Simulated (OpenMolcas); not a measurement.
# C3H6O (SMILES CCC=O) at RI-MP2/def2-TZVP (RICD fitting)

What is the energy change on altering one bond length of C3H6O at RI-MP2/def2-TZVP (RICD fitting)? 

Program for the calculation: OpenMolcas 26.06.

**What is known from experiment.**

Propanal, $\mathrm{C_3H_6O}$: measurements on the syn conformer, with gauche for comparison

Millimetre and submillimetre spectroscopy of commercial propanal vapour at about 2 Pa gives the rotational constants of both conformers. For syn, the lower in energy, the vibrational ground state has $A = 16669.62642 \pm 0.00015$, $B = 5893.503711 \pm 0.000049$ and $C = 4598.982111 \pm 0.000048$ MHz, in Watson's A reduction and with one-standard-deviation uncertainties [1]. For gauche, the constants are $A = 26250.664 \pm 0.015$, $B = 4314.9205 \pm 0.0012$ and $C = 4148.0185 \pm 0.0012$ MHz; these are means over the two ground-state substates, fitted in the S reduction [1]. Zero-point motion separates all these constants from those of a static equilibrium geometry by far more than the fit uncertainties, typically by something of the order of 1%.

Stark-effect measurements, quoted from earlier work, give syn dipole components of 1.71 D along the $a$ axis and 1.85 D along $b$; the $c$ component vanishes by the $C_S$ symmetry [1]. The $a$ component of gauche, also an earlier result, is $2.645 \pm 0.005$ D [1]. Each component refers to the principal axes of its own conformer, so the two $a$ values are not rival measurements of one quantity.

Far-infrared spectroscopy, again earlier work, places the first excited aldehyde torsion of syn $135.1\ \mathrm{cm^{-1}}$ above the ground state, and the first excited methyl torsion at $219.9\ \mathrm{cm^{-1}}$ [1]. The methyl-torsion assignments of syn and gauche were interchanged between one earlier study and another [1].

Reflection-absorption infrared spectroscopy of propanal ice exposed to hydrogen atoms at 10 K, followed through an annealing series, shows a band at $860\ \mathrm{cm^{-1}}$ assigned to the $\mathrm{CH_3}$ rocking mode of propanal [2]. This value belongs to the condensed phase, not to the free molecule.

Sources

[1] "Millimeter and Submillimeter Wave Spectroscopy of Propanal" (2017, arXiv:1707.02148)
[2] "Formation of interstellar propanal and 1-propanol ice: a pathway involving solid-state CO hydrogenation" (2019, arXiv:1905.07801)

This is context; the session makes no direct comparison.

### 1 The molecule

C3H6O has 10 atoms, charge 0, and is taken as a singlet. As SMILES, `CCC=O`. The coordinates come from a GFN2-xTB relaxation. This is one conformer, not always the lowest.

Bond lengths: C1–C2 1.525 Å, C2–C3 1.500 Å, C3–O4 1.198 Å, C1–H5 1.087 Å, C1–H6 1.088 Å, C1–H7 1.087 Å, C2–H8 1.091 Å, C2–H9 1.095 Å, C3–H10 1.110 Å. Some angles: C1–C2–C3 112.1°, C2–C3–O4 125.6°, C1–C2–H8 111.3°, C1–C2–H9 109.4°, C3–C2–H8 109.4°, C3–C2–H9 106.5°, C2–C1–H5 110.3°, C2–C1–H6 110.7°, C2–C1–H7 110.5°, C2–C3–H10 113.4°.

### 2 The energy at RI-MP2/def2-TZVP (RICD fitting)

struct.xyz

```xyz
10

C     -0.692450     0.555710     0.753480
C     -0.004280    -0.605240     0.044280
C      0.895970    -0.137220    -1.061130
O      1.019990    -0.664100    -2.129700
H     -1.288400     0.188810     1.584900
H      0.042290     1.259010     1.140380
H     -1.349270     1.085790     0.067970
H     -0.732110    -1.312840    -0.356250
H      0.630650    -1.141560     0.756790
H      1.477620     0.771630    -0.800710
```

job.inp

```
&GATEWAY
 BasLib=$CurrDir
 Coord=struct.xyz
 Basis=def2-TZVP
 Group=NoSym
 RICD

&SEWARD

&SCF
 PrOrbitals=0

&MBPT2
 Frozen=4
```

The basis set def2-TZVP is read from a file made from the Basis Set Exchange's data (not shown).

On the command line:

```bash
export MOLCAS_MEM=1860
pymolcas job.inp > job.log
```

The program printed, cut to the lines that bear on the results:

```text
--- Start Module: gateway ---
[...]
--- Stop Module: gateway /rc=_RC_ALL_IS_WELL_ ---
[...]
      Basis functions          160
[...]
--- Start Module: scf ---
[...]
       Convergence after  12 Iterations
[...]
::    Total SCF energy                               -192.0274403816
[...]
      Total spin, S                                     0.0000000000
[...]
      Total electronic charge=   32.000000
      Total            charge=   -0.000000
[...]
      Dipole Moment (debye):
      Origin of the operator (angstrom)=    0.3011   -0.2068   -0.5998
                   X= -7.4186E-01               Y=  1.0481E+00               Z=  3.0249E+00           Total=  3.2861E+00
      Quadrupole Moment (debye*angstrom):
[...]
--- Stop Module: scf /rc=_RC_ALL_IS_WELL_ ---
[...]
--- Start Module: mbpt2 ---
[...]
WARNING!
Default frozen orbitals as non valence orbitals is overwritten by user input.
Default values:   4
[...]
       Reference weight ( Cref**2 )         =        0.82422
::    Total MBPT2 energy                             -192.7488580303
[...]
--- Stop Module: mbpt2 /rc=_RC_ALL_IS_WELL_ ---
[...]
```

Wall time 10 s (1 thread of Arm Neoverse V2, shared host); peak memory 0.12 GiB.

### 3 The distorted shape, same level

struct.xyz

```xyz
10

C     -1.644823     1.360171    -0.315260
C     -0.956653     0.199221    -1.024460
C     -0.056403     0.667241    -2.129870
O      0.067617     0.140361    -3.198440
H     -2.240773     0.993271     0.516160
H     -0.910083     2.063471     0.071640
H     -2.301643     1.890251    -1.000770
H     -1.684483    -0.508379    -1.424990
H      0.630650    -1.141560     0.756790
H      0.525247     1.576091    -1.869450
```

job.input

```
* C3H6O RI-MP2
>>> EXPORT MOLCAS_PRINT=2
&GATEWAY
BasLib=$CurrDir
Coord=struct.xyz
Basis=def2-TZVP
Group=NoSym
RICD
&SEWARD
&SCF
PrOrbitals=0
&MBPT2
Frozen=4
```

The basis set def2-TZVP is read from a file made from the Basis Set Exchange's data (not shown).

On the command line:

```bash
export MOLCAS_MEM=1860
pymolcas job.input > job.log
```

The program printed, cut to the lines that bear on the results:

```text
--- Start Module: gateway ---
[...]
--- Stop Module: gateway /rc=_RC_ALL_IS_WELL_ ---
[...]
      Basis functions          160
[...]
--- Start Module: scf ---
[...]
       Convergence after  15 Iterations
[...]
::    Total SCF energy                               -191.7960238988
[...]
      Total spin, S                                     0.0000000000
[...]
      Total electronic charge=   32.000000
      Total            charge=   -0.000000
[...]
      Dipole Moment (debye):
      Origin of the operator (angstrom)=   -0.6347    0.5836   -1.6500
                   X= -2.4927E+00               Y=  2.8506E+00               Z=  1.0631E+00           Total=  3.9332E+00
      Quadrupole Moment (debye*angstrom):
[...]
--- Stop Module: scf /rc=_RC_ALL_IS_WELL_ ---
[...]
--- Start Module: mbpt2 ---
[...]
WARNING!
Default frozen orbitals as non valence orbitals is overwritten by user input.
Default values:   4
[...]
       Reference weight ( Cref**2 )         =        0.77775
::    Total MBPT2 energy                             -192.5484940836
[...]
--- Stop Module: mbpt2 /rc=_RC_ALL_IS_WELL_ ---
[...]
```

Wall time 11 s (1 thread of Arm Neoverse V2, shared host); peak memory 0.12 GiB.

### 4 Results

Level: RI-MP2/def2-TZVP (RICD fitting), 4 core orbitals frozen.

| quantity | value |
| --- | --- |
| first shape: total energy | -192.74886 Eh |
| first shape: dipole moment (mean-field density) | 3.29 D |
| first shape: HOMO energy (Hartree–Fock orbitals) | -11.39 eV |
| first shape: LUMO energy (Hartree–Fock orbitals) | 3.37 eV |
| first shape: HOMO–LUMO gap (Hartree–Fock orbitals) | 14.77 eV |
| first shape: correlation energy (4 core orbitals frozen) | -721.4 mEh |
| distorted shape: total energy | -192.54849 Eh |
| distorted shape: dipole moment (mean-field density) | 3.93 D |
| distorted shape: HOMO energy (Hartree–Fock orbitals) | -8.61 eV |
| distorted shape: LUMO energy (Hartree–Fock orbitals) | -1.24 eV |
| distorted shape: HOMO–LUMO gap (Hartree–Fock orbitals) | 7.37 eV |
| distorted shape: correlation energy (4 core orbitals frozen) | -752.5 mEh |
| energy change with the C2–H9 bond stretched from 1.095 to 2.737 Å | 5.452 eV |

In words: One bond (distorted shape) is far stretched, which a spin-restricted single reference describes badly; perturbation theory on it can break down and give far too much correlation. With the C2–H9 bond stretched from 1.095 to 2.737 Å the energy rises by 5.45 eV (126 kcal/mol). The first shape isn't relaxed at this level, so the change isn't measured from a minimum. A restricted reference can't describe the breaking bond well at this length.
